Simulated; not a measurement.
**Fe, first-principles data**

Fe:
```
Fe
1.0
   -1.39290     1.39290     1.39290
    1.39290    -1.39290     1.39290
    1.39290     1.39290    -1.39290
Fe
1
Direct
  0.00000   0.00000   0.00000
```
The run started spin-polarised and ended ferromagnetic.

Space group Im-3m (No. 229), bcc (W type); conventional cell a = b = c = 2.7858 Å, α = β = γ = 90.00°.

Method: PBEsol in a plane-wave PAW code. Structure relaxed to zero pressure with the same functional. Other levels are named where they apply.

**Cell and energy**

```yaml
volume_per_atom: 10.81 Å³
density: 8.58 g/cm³
```

**Electronic structure**

```yaml
electronic_character: metallic (no gap)
Density of states at the Fermi level: 0.94 states/eV per atom (mean over ±0.08 eV)
```

**Magnetism**

```yaml
magnetic_order: ferromagnetic
net_moment: 2.08 μB per atom
```

**Mechanics**

```yaml
Bulk modulus (Birch–Murnaghan fit): 224 GPa
Pressure derivative B′: 5.3
Elastic constants (relaxed ions, GPa): C11 = 325, C12 = 176, C44 = 137
mechanical_stability: stable (all eigenvalues of C positive)
hill_bulk_and_shear_moduli: 226 and 107 GPa
Young's modulus: 278 GPa
Poisson's ratio: 0.30
debye_temperature_from_the_elastic_constants: 531 K
```

Measured values beside these (the calculation is for a static lattice, so differences also hold thermal and zero-point effects unless the basis says static lattice):

| quantity | measured | PBEsol | basis and source |
|---|---|---|---|
| a (Å) | 2.853 | 2.786 | static lattice; 0 K; static lattice: zero-point anharmonic expansion removed; as given in Daniel Mejia-Rodriguez, S. B. Trickey, Physical review. B. (2018), arXiv:1807.09216 |
| B₀ (GPa) | 174 | 224 | static lattice; 0 K; corrected for temperature and zero-point phonon effects; as given in H. Levämäki, M. P. J. Punkkinen, K. Kokko et al., Physical Review B (2014), arXiv:1402.3671 |
| C11 (GPa) | 243 | 325 | 0 K or low temperature; 4 K; as given in Xianwei Sha, R. E. Cohen, Physical Review B (2006), arXiv:cond-mat/0612308 |
| C12 (GPa) | 138 | 176 | 0 K or low temperature; 4 K; as given in Xianwei Sha, R. E. Cohen, Physical Review B (2006), arXiv:cond-mat/0612308 |
| C44 (GPa) | 122 | 137 | 0 K or low temperature; 4 K; as given in Xianwei Sha, R. E. Cohen, Physical Review B (2006), arXiv:cond-mat/0612308 |

Symmetry was held in the PBEsol relaxation. Spin order of the final state: ferromagnetic, chosen from 3 collinear starts compared on coarse meshes (ties went to the first, and starts can fall back to one state), not a proven ground state. Textbook magnetic order: ferromagnetic. As this level gives no gap, shear constants depend on the k-mesh and smearing (Fermi–Dirac, 0.1 eV here). On the denser mesh and wider smearing of the elastic run this cell carries a stress of 0.4 GPa.

Potentials: the later of the program's two PAW sets.
